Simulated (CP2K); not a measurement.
# C2H4Cl2 (1,1-dichloroethane) at PM3

Aim: the vertical ionisation energy of C2H4Cl2 (1,1-dichloroethane) at PM3, from 2 runs. 

The results are computed with CP2K 2026.2.

3 further runs of the same task are left out: 2 that didn't finish, 1 set aside as unsound or not needed.

**The experiment to reproduce.**

From NIST CCCBDB, for the gas: dipole moment 2.06 D.

The results are compared with them further down.

### 1 The molecule

C2H4Cl2: 8 atoms, total charge 0, spin state singlet. As SMILES, `CC(Cl)Cl`. The coordinates come from a PBE0-D4/def2-TZVP relaxation.

Bond lengths: C1–C2 1.504 Å, C2–Cl3 1.777 Å, C2–Cl4 1.777 Å, C1–H5 1.090 Å, C1–H6 1.091 Å, C1–H7 1.091 Å, C2–H8 1.087 Å. Some angles: C1–C2–Cl3 110.8°, C1–C2–Cl4 110.8°, Cl3–C2–Cl4 110.4°, C1–C2–H8 112.5°, Cl3–C2–H8 106.0°, Cl4–C2–H8 106.0°, C2–C1–H5 110.4°, C2–C1–H6 109.6°, C2–C1–H7 109.6°, H5–C1–H6 109.0°.

### 2 A single-point energy at PM3

mol.inp

```
&GLOBAL
 PROJECT mol
 RUN_TYPE ENERGY
 PRINT_LEVEL MEDIUM
&END GLOBAL
&FORCE_EVAL
 METHOD QUICKSTEP
 &DFT
  &QS
   METHOD PM3
   EPS_DEFAULT 1.0E-10
   &SE
    &COULOMB
     CUTOFF [angstrom] 50
     RC_RANGE [angstrom] 0
    &END COULOMB
    &EXCHANGE
     CUTOFF [angstrom] 50
     RC_RANGE [angstrom] 0
    &END EXCHANGE
   &END SE
  &END QS
  &POISSON
   PERIODIC NONE
   POISSON_SOLVER ANALYTIC
  &END POISSON
  &SCF
   SCF_GUESS ATOMIC
   EPS_SCF 1.0E-06
   MAX_SCF 100
   ADDED_MOS 2
   &DIAGONALIZATION
    ALGORITHM STANDARD
   &END DIAGONALIZATION
   &MIXING
    METHOD DIRECT_P_MIXING
    ALPHA 0.4
   &END MIXING
  &END SCF
  &PRINT
   &MOMENTS
    PERIODIC F
    REFERENCE COM
    MAX_MOMENT 1
   &END MOMENTS
   &MO ON
    ENERGIES T
    OCCUPATION_NUMBERS T
    NDIGITS 6
    &EACH
     QS_SCF 0
    &END EACH
    ADD_LAST NUMERIC
   &END MO
   &HIRSHFELD OFF
   &END HIRSHFELD
  &END PRINT
 &END DFT
 &SUBSYS
  &CELL
   ABC 10.8 11.2 10.2
   PERIODIC NONE
  &END CELL
  &COORD
   C      0.213020     0.798120    -0.002120
   C     -0.185930    -0.645420     0.131760
   Cl     1.107800    -1.715690    -0.450970
   Cl    -1.697540    -0.967710    -0.745710
   H      0.389570     1.047800    -1.048450
   H     -0.583060     1.435840     0.385990
   H      1.127130     0.979860     0.565730
   H     -0.370980    -0.932790     1.163760
  &END COORD
  &TOPOLOGY
   &CENTER_COORDINATES
   &END CENTER_COORDINATES
  &END TOPOLOGY
 &END SUBSYS
&END FORCE_EVAL
```

Launch:

```sh
$ OMP_NUM_THREADS=1 cp2k.psmp -i mol.inp -o mol.out
```

The program printed:

```text
CP2K| version string:                                       CP2K version 2026.2
[...]
 GLOBAL| Method name                                                        CP2K
[...]
 GLOBAL| Run type                                                         ENERGY
[...]
                             - Atoms:                                          8
[...]
                             - Spherical basis functions:                     20
[...]
 Number of electrons:                                                         26
[...]
     1 P_Mix/Diag. 0.40E+00    0.0     0.80917502       -29.2437520758 -2.92E+01
[...]
    17 DIIS/Diag.  0.32E-06    0.0     0.00000073       -34.2731461543 -8.57E-11
  *** SCF run converged in    17 steps ***
  Core-core repulsion energy [eV]:                           1583.92351710891899
  Core Hamiltonian energy [eV]:                             -1386.95041100149911
  Two-electron integral energy [eV]:                        -2259.18568416864946
  Electronic energy [eV]:                                   -2516.54325308582384
  Total energy [eV]:                                         -932.61973597690485
  Atomic reference energy [eV]:                               931.51567245756269
  Heat of formation [kcal/mol]:                               -25.46031161446025
[...]
 SE_DIPOLE| Moment [Debye]         -0.21050625      -1.18088416      -0.99330187
 SE_DIPOLE| Derivative [a.u.]       0.00000000       0.00000000       0.00000000
 ENERGY| Total FORCE_EVAL ( QS ) energy [hartree]            -34.273146154314382
[...]
```

It took 0.22 s on 1 thread of Arm Neoverse V2, shared host.

### 3 The doublet cation, same level

gas.inp

```
&GLOBAL
 PROJECT gas
 RUN_TYPE ENERGY
 PRINT_LEVEL MEDIUM
&END GLOBAL
&FORCE_EVAL
 METHOD QUICKSTEP
 &DFT
  CHARGE 1
  MULTIPLICITY 2
  LSD T
  &QS
   METHOD PM3
   EPS_DEFAULT 1.0E-10
   &SE
    &COULOMB
     CUTOFF [angstrom] 50
     RC_RANGE [angstrom] 0
    &END COULOMB
    &EXCHANGE
     CUTOFF [angstrom] 50
     RC_RANGE [angstrom] 0
    &END EXCHANGE
   &END SE
  &END QS
  # isolated system
  &POISSON
   PERIODIC NONE
   POISSON_SOLVER ANALYTIC
  &END POISSON
  &SCF
   SCF_GUESS ATOMIC
   EPS_SCF 1.0E-06
   MAX_SCF 100
   ADDED_MOS 2
   &DIAGONALIZATION
    ALGORITHM STANDARD
   &END DIAGONALIZATION
   &MIXING
    METHOD DIRECT_P_MIXING
    ALPHA 0.4
   &END MIXING
  &END SCF
  &PRINT
   &MOMENTS
    PERIODIC F
    REFERENCE COM
    MAX_MOMENT 1
   &END MOMENTS
   &MO ON
    ENERGIES T
    OCCUPATION_NUMBERS T
    NDIGITS 6
    &EACH
     QS_SCF 0
    &END EACH
    ADD_LAST NUMERIC
   &END MO
   &HIRSHFELD OFF
   &END HIRSHFELD
  &END PRINT
 &END DFT
 &SUBSYS
  &CELL
   ABC 10.8 11.2 10.2
   PERIODIC NONE
  &END CELL
  &COORD
   C      0.213020     0.798120    -0.002120
   C     -0.185930    -0.645420     0.131760
   Cl     1.107800    -1.715690    -0.450970
   Cl    -1.697540    -0.967710    -0.745710
   H      0.389570     1.047800    -1.048450
   H     -0.583060     1.435840     0.385990
   H      1.127130     0.979860     0.565730
   H     -0.370980    -0.932790     1.163760
  &END COORD
  &TOPOLOGY
   &CENTER_COORDINATES
   &END CENTER_COORDINATES
  &END TOPOLOGY
 &END SUBSYS
&END FORCE_EVAL
```

Launch:

```sh
$ OMP_NUM_THREADS=1 cp2k.psmp -i gas.inp -o gas.out
```

The program printed:

```text
CP2K| version string:                                       CP2K version 2026.2
[...]
 GLOBAL| Method name                                                        CP2K
[...]
 GLOBAL| Run type                                                         ENERGY
[...]
                             - Atoms:                                          8
[...]
                             - Spherical basis functions:                     20
[...]
 Number of electrons:                                                         13
[...]
     1 P_Mix/Diag. 0.40E+00    0.0     0.40432919       -28.6606055093 -2.87E+01
[...]
    25 DIIS/Diag.  0.25E-06    0.0     0.00000061       -33.8912253131 -5.73E-12
  *** SCF run converged in    25 steps ***
  Core-core repulsion energy [eV]:                           1583.92351710891899
  Core Hamiltonian energy [eV]:                             -1336.75161065502675
  Two-electron integral energy [eV]:                        -2338.79809563557228
  Electronic energy [eV]:                                   -2506.15065847281267
  Total energy [eV]:                                         -922.22714136389391
  Atomic reference energy [eV]:                               931.51567245756269
  Heat of formation [kcal/mol]:                               214.19863254454890
[...]
 SE_DIPOLE| Moment [Debye]          0.17540461       0.50728535      -0.37832443
 SE_DIPOLE| Derivative [a.u.]       0.00000000       0.00000000       0.00000000
 ENERGY| Total FORCE_EVAL ( QS ) energy [hartree]            -33.891225313103398
[...]
```

Run time: 0.24 s. Hardware: 1 thread of Arm Neoverse V2, shared host.

### 4 Outcome

Level: PM3.

| quantity | value |
| --- | --- |
| singlet C2H4Cl2: total energy | -34.27315 Eh |
| singlet C2H4Cl2: dipole moment | 1.56 D |
| singlet C2H4Cl2: HOMO energy | -10.62 eV |
| singlet C2H4Cl2: LUMO energy | 0.43 eV |
| singlet C2H4Cl2: HOMO–LUMO gap | 11.05 eV |
| singlet C2H4Cl2: heat of formation | -25.5 kcal/mol |
| doublet cation: total energy | -33.89123 Eh |
| doublet cation: HOMO energy (highest over α and β) | -15.32 eV |
| doublet cation: LUMO energy (lowest over α and β) | -10.16 eV |
| doublet cation: heat of formation | 214.2 kcal/mol |
| vertical ionisation energy (to the doublet cation) | 10.393 eV |

**Reading.** Removing an electron at fixed nuclei costs 10.39 eV (1003 kJ/mol). Experiment gives 2.06 D for the dipole moment (NIST CCCBDB), so the computed value is 0.50 D (24 %) too low.
